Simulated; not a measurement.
## Mg2Si: computed property card

Mg2Si:
```yaml
crystal:
  lattice:
    - [0.00000, 3.16294, 3.16294]
    - [3.16294, 0.00000, 3.16294]
    - [3.16294, 3.16294, 0.00000]
  atoms:
    - { symbol: Si, position: [0.00000, 0.00000, 0.00000] }
    - { symbol: Mg, position: [0.25000, 0.25000, 0.25000] }
    - { symbol: Mg, position: [0.75000, 0.75000, 0.75000] }
```

Space group Fm-3m (No. 225), fluorite or antifluorite type; conventional cell a = b = c = 6.3259 Å, α = β = γ = 90.00°.

Method: PBEsol in a plane-wave PAW code. Geometry: relaxed at this level of theory. Other levels are named where they apply.

Cell and energy:

* **Volume per atom**: 21.10 Å³
* **Density**: 2.01 g/cm³
* **Formation energy from the elements (no fitted shifts)**: -0.16 eV/atom

Electronic structure:

- Band gap: 0.11 eV (indirect)
- Valence-band maximum: at Γ
- Conduction-band minimum: at X (3 equivalent valleys)
- Smallest direct gap on the standard path: 1.87 eV
- Electron effective mass: 0.18, 0.18, 0.58 mₑ (principal values)
- Hole effective mass, band 1 of 3 at the edge: 0.34 along [100], 9.1 along [110], 0.95 along [111] (mₑ)
- Hole effective mass, band 2 of 3 at the edge: 0.34 along [100], 0.34 along [110], 0.95 along [111] (mₑ)
- Hole effective mass, band 3 of 3 at the edge: 0.15 along [100], 0.10 along [110], 0.094 along [111] (mₑ)
- HSE06 gap on the PBEsol cell: 0.56 eV

Mechanics:

- Bulk modulus (Birch–Murnaghan fit) = 56.0 GPa
- Pressure derivative B′ = 4.0
- Elastic constants (relaxed ions, GPa) = C11 = 119, C12 = 24.6, C44 = 46.3
- Mechanical stability = stable (all eigenvalues of C positive)
- Hill bulk and shear moduli = 56.1 and 46.7 GPa
- Young's modulus = 110 GPa
- Poisson's ratio = 0.17
- Debye temperature from the elastic constants = 571 K

Charges:

Bader charges: Si -2.95, Mg +1.47 e

Measured values beside these (the calculation is for a static lattice, so differences also hold thermal and zero-point effects unless the basis says static lattice):

| quantity | measured | PBEsol | basis and source |
|---|---|---|---|
| gap (eV) | 0.77 | 0.11; HSE06 0.56 | indirect, Γ–X; temperature not stated; as given in Byungki Ryu, Sungjin Park, Eun-Ae Choi et al., Journal of the Korean Physical Society (2019), arXiv:1905.06140 |
| B₀ (GPa) | 55.0 | 56.0 | temperature not stated; sources disagree; as given in M. Råsander, M. A. Moram, The Journal of Chemical Physics (2015), arXiv:1505.02379 |
| C11 (GPa) | 121 | 119 | temperature not stated; as given in M. Råsander, M. A. Moram, The Journal of Chemical Physics (2015), arXiv:1505.02379 |
| C12 (GPa) | 22.0 | 24.6 | temperature not stated; as given in M. Råsander, M. A. Moram, The Journal of Chemical Physics (2015), arXiv:1505.02379 |
| C44 (GPa) | 46.0 | 46.3 | temperature not stated; as given in M. Råsander, M. A. Moram, The Journal of Chemical Physics (2015), arXiv:1505.02379 |
| ΔH_f (eV/atom) | -0.27 | -0.16 | room temperature; 298 K; as given in Amanda Wang, Ryan Kingsbury, Matthew McDermott et al., Scientific Reports (2021), doi:10.1038/s41598-021-94550-5 |

The PBEsol relaxation kept the symmetry of its start. The references are the lowest solids computed at this level, not always the standard phases.

Potentials: the later of the program's two PAW sets.
